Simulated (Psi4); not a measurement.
`N#C[SiH3]`: measurement beside calculation (Psi4, PBE0-D4/def2-TZVP geometry).

```xyz
6

N    -0.428    1.179    2.063
C    -0.226    0.617    1.078
Si    0.104   -0.286   -0.500
H    -1.157   -0.943   -0.910
H     1.167   -1.279   -0.231
H     0.540    0.712   -1.501
```

Measured: 3.44 D (permanent electric dipole moment, closed-shell ground state). Source: New molecules in IRC+10216: confirmation of C$_5$S and tentative identification of MgCCH, NCCP, and SiH$_3$CN, 2014 (arxiv:1408.6306).

```tsv
functional (def2-TZVPP)	dipole (D)	error (D)
PBE	3.40	-0.04
r2SCAN	3.46	0.02
B3LYP	3.50	0.06
ωB97M-V	3.48	0.04
```

The measured dipole is a vibrational average; the computed one belongs to the fixed geometry.

B3LYP here is the variant with VWN-RPA as its local correlation; programs differ in this.

All Psi4 runs use density fitting.

The Psi4 run behind this (6 atoms in its input) took 29 s (wall time) on 2 threads of Intel Xeon 6975P-C (Granite Rapids). Launch command: `psi4 -i job.in -o job.out -n 2`. The host was shared with other jobs, which can slow a run.
